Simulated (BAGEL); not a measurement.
**C2H7N (dimethylamine) at HF/cc-pVDZ (density fitting with qzvpp-jkfit)**

What is the vertical singlet–triplet gap of C2H7N (dimethylamine) at HF/cc-pVDZ (density fitting with qzvpp-jkfit)? 

Program for the calculation: BAGEL 1.2.2.

**Measured values to compare with.**

From NIST CCCBDB, for the gas: dipole moment 1.03 D.

The results are compared with them further down.

**1. Starting point**

The species is C2H7N (10 atoms), meant as a singlet with charge 0. SMILES: `CNC`. Geometry: relaxed at PBE0-D4/def2-TZVP.

Bond lengths: C1–N2 1.445 Å, N2–C3 1.445 Å, C1–H4 1.092 Å, C1–H5 1.094 Å, C1–H6 1.104 Å, N2–H7 1.011 Å, C3–H8 1.094 Å, C3–H9 1.092 Å, C3–H10 1.104 Å. Some angles: C1–N2–C3 112.8°, C1–N2–H7 109.8°, C3–N2–H7 109.8°, N2–C1–H4 110.0°, N2–C1–H5 109.4°, N2–C1–H6 114.0°, N2–C3–H8 109.4°, N2–C3–H9 110.0°, N2–C3–H10 114.0°, H4–C1–H5 107.5°.

**2. The energy at HF/cc-pVDZ (density fitting with qzvpp-jkfit)**

hf.json reads:

```json
{ "bagel" : [

{
  "title" : "molecule",
  "basis" : "cc-pvdz.json",
  "df_basis" : "qzvpp-jkfit",
  "angstrom" : "true",
  "geometry" : [
    { "atom" : "C", "xyz" : [   -0.856700,    0.407300,   -0.748800 ] },
    { "atom" : "N", "xyz" : [   -0.459900,   -0.174400,    0.512500 ] },
    { "atom" : "C", "xyz" : [    0.945800,   -0.503900,    0.558500 ] },
    { "atom" : "H", "xyz" : [   -1.910600,    0.690500,   -0.714000 ] },
    { "atom" : "H", "xyz" : [   -0.740700,   -0.334800,   -1.544500 ] },
    { "atom" : "H", "xyz" : [   -0.268400,    1.295100,   -1.038900 ] },
    { "atom" : "H", "xyz" : [   -0.689100,    0.456900,    1.268600 ] },
    { "atom" : "H", "xyz" : [    1.158300,   -1.294800,   -0.167100 ] },
    { "atom" : "H", "xyz" : [    1.207400,   -0.885700,    1.547500 ] },
    { "atom" : "H", "xyz" : [    1.613700,    0.343700,    0.326200 ] }
  ]
},
{
  "title" : "hf"
},
{
  "title" : "print",
  "file" : "orbitals.molden",
  "orbitals" : "true"
}

]}
```

The basis set cc-pVDZ is read from a file made from the Basis Set Exchange's data (not shown).

On the command line:

```bash
$ BAGEL_NUM_THREADS=1 BAGEL hf.json > hf.out
```

What it wrote:

```text
* using 1 threads per process

  ===============================================================
  ===============================================================

  *** Geometry ***

  { "atom" : "C", "xyz" : [     -1.618928,      0.769685,     -1.415027 ] },
  { "atom" : "N", "xyz" : [     -0.869085,     -0.329568,      0.968485 ] },
  { "atom" : "C", "xyz" : [      1.787303,     -0.952233,      1.055412 ] },
  { "atom" : "H", "xyz" : [     -3.610511,      1.304856,     -1.349264 ] },
  { "atom" : "H", "xyz" : [     -1.399720,     -0.632680,     -2.918682 ] },
  { "atom" : "H", "xyz" : [     -0.507202,      2.447384,     -1.963236 ] },
  { "atom" : "H", "xyz" : [     -1.302210,      0.863416,      2.397307 ] },
  { "atom" : "H", "xyz" : [      2.188870,     -2.446817,     -0.315773 ] },
  { "atom" : "H", "xyz" : [      2.281655,     -1.673730,      2.924351 ] },
  { "atom" : "H", "xyz" : [      3.049451,      0.649499,      0.616429 ] },

  Number of auxiliary basis functions:      353

  Since a DF basis is specified, we compute 2- and 3-index integrals:
    o Being stored without compression. Storage requirement is 0.017 GB

  Number of basis functions:       77
  Number of electrons      :       26

    * METHOD: MOLECULE                             0.11

  *** RHF ***

  === Nuclear Repulsion ===
    84.5200591769

      * DIIS with orbital gradients will be used.

  === RHF iteration (cc-pvdz.json) ===
      0       -134.09528856          0.01706932           0.02
      1       -134.21989005          0.00902822           0.02
      2       -134.24964076          0.00170977           0.02
      3       -134.25125346          0.00036436           0.02
      4       -134.25131729          0.00009294           0.02
      5       -134.25132268          0.00002202           0.02
      6       -134.25132321          0.00000674           0.02
      7       -134.25132327          0.00000174           0.02
      8       -134.25132328          0.00000039           0.02
      9       -134.25132328          0.00000011           0.02
     10       -134.25132328          0.00000004           0.02
     11       -134.25132328          0.00000001           0.02
     12       -134.25132328          0.00000000           0.02
    * SCF iteration converged.

    * Permanent dipole moment:
           (   -0.160311,    -0.353018,    -0.024979) a.u.

    * METHOD: HF                                   0.38

    * METHOD: PRINT                                0.01

  ===============================================================
```

Wall time 0.66 s (1 thread of Arm Neoverse V2, shared host).

**3. The triplet, same level**

job.json reads:

```json
{ "bagel" : [

{
  "title" : "molecule",
  "basis" : "cc-pvdz.json",
  "df_basis" : "qzvpp-jkfit",
  "angstrom" : "true",
  "geometry" : [
    { "atom" : "C", "xyz" : [   -0.856700,    0.407300,   -0.748800 ] },
    { "atom" : "N", "xyz" : [   -0.459900,   -0.174400,    0.512500 ] },
    { "atom" : "C", "xyz" : [    0.945800,   -0.503900,    0.558500 ] },
    { "atom" : "H", "xyz" : [   -1.910600,    0.690500,   -0.714000 ] },
    { "atom" : "H", "xyz" : [   -0.740700,   -0.334800,   -1.544500 ] },
    { "atom" : "H", "xyz" : [   -0.268400,    1.295100,   -1.038900 ] },
    { "atom" : "H", "xyz" : [   -0.689100,    0.456900,    1.268600 ] },
    { "atom" : "H", "xyz" : [    1.158300,   -1.294800,   -0.167100 ] },
    { "atom" : "H", "xyz" : [    1.207400,   -0.885700,    1.547500 ] },
    { "atom" : "H", "xyz" : [    1.613700,    0.343700,    0.326200 ] }
  ]
},
{
  "title" : "uhf",
  "nopen" : 2
},
{
  "title" : "print",
  "file" : "orbitals.molden",
  "orbitals" : "true"
}

]}
```

The basis set cc-pVDZ is read from a file made from the Basis Set Exchange's data (not shown).

On the command line:

```bash
$ BAGEL_NUM_THREADS=1 BAGEL job.json > job.out
```

What it wrote:

```text
* using 1 threads per process

  ===============================================================
  ===============================================================

  *** Geometry ***

  { "atom" : "C", "xyz" : [     -1.618928,      0.769685,     -1.415027 ] },
  { "atom" : "N", "xyz" : [     -0.869085,     -0.329568,      0.968485 ] },
  { "atom" : "C", "xyz" : [      1.787303,     -0.952233,      1.055412 ] },
  { "atom" : "H", "xyz" : [     -3.610511,      1.304856,     -1.349264 ] },
  { "atom" : "H", "xyz" : [     -1.399720,     -0.632680,     -2.918682 ] },
  { "atom" : "H", "xyz" : [     -0.507202,      2.447384,     -1.963236 ] },
  { "atom" : "H", "xyz" : [     -1.302210,      0.863416,      2.397307 ] },
  { "atom" : "H", "xyz" : [      2.188870,     -2.446817,     -0.315773 ] },
  { "atom" : "H", "xyz" : [      2.281655,     -1.673730,      2.924351 ] },
  { "atom" : "H", "xyz" : [      3.049451,      0.649499,      0.616429 ] },

  Number of auxiliary basis functions:      353

  Since a DF basis is specified, we compute 2- and 3-index integrals:
    o Being stored without compression. Storage requirement is 0.017 GB

  Number of basis functions:       77
  Number of electrons      :       26

    * METHOD: MOLECULE                             0.11

  *** Open-shell HF ***

  === Nuclear Repulsion ===
    84.5200591769

      * DIIS with orbital gradients will be used.

  === UHF iteration (cc-pvdz.json) ===
      0       -133.85253943          0.02654534           0.05
      1       -133.98140206          0.01373825           0.05
      2       -134.00953735          0.00638825           0.05
      3       -134.01805100          0.00270536           0.05
      4       -134.02410673          0.00143197           0.05
      5       -134.02543911          0.00082263           0.05
      6       -134.02693382          0.00043049           0.05
      7       -134.02744073          0.00020413           0.05
      8       -134.02758701          0.00007514           0.05
      9       -134.02759575          0.00004129           0.05
     10       -134.02759770          0.00002264           0.05
     11       -134.02759803          0.00001369           0.05
     12       -134.02759817          0.00000432           0.05
     13       -134.02759819          0.00000207           0.05
     14       -134.02759819          0.00000105           0.05
     15       -134.02759819          0.00000043           0.05
     16       -134.02759819          0.00000010           0.05
     17       -134.02759819          0.00000005           0.05
     18       -134.02759819          0.00000003           0.05
     19       -134.02759819          0.00000001           0.05
     20       -134.02759819          0.00000001           0.05
    * SCF iteration converged.

    * S^2 (UHF) is 2.0125

    * Permanent dipole moment:
           (   -0.694284,     0.730692,     1.466754) a.u.

    * METHOD: UHF                                  1.11

    * METHOD: PRINT                                0.01

  ===============================================================
```

Run time: 1.4 s. Hardware: 1 thread of Arm Neoverse V2, shared host.

**4. Results**

Level: HF/cc-pVDZ (density fitting with qzvpp-jkfit).

```
                                        quantity          value
                           singlet: total energy  -134.25132 Eh
                          singlet: dipole moment         0.99 D
                            singlet: HOMO energy       -9.86 eV
                            singlet: LUMO energy        5.01 eV
                          singlet: HOMO–LUMO gap       14.86 eV
                           triplet: total energy  -134.02760 Eh
                          triplet: dipole moment         4.52 D
                                   triplet: ⟨S²⟩          2.013
vertical energy of the triplet above the singlet       6.088 eV
```

At this shape the triplet lies 6.09 eV (587 kJ/mol) above the singlet. At HF/cc-pVDZ: The measured dipole moment is 1.03 D (NIST CCCBDB); the computed value is 0.04 D (4 %) too low.
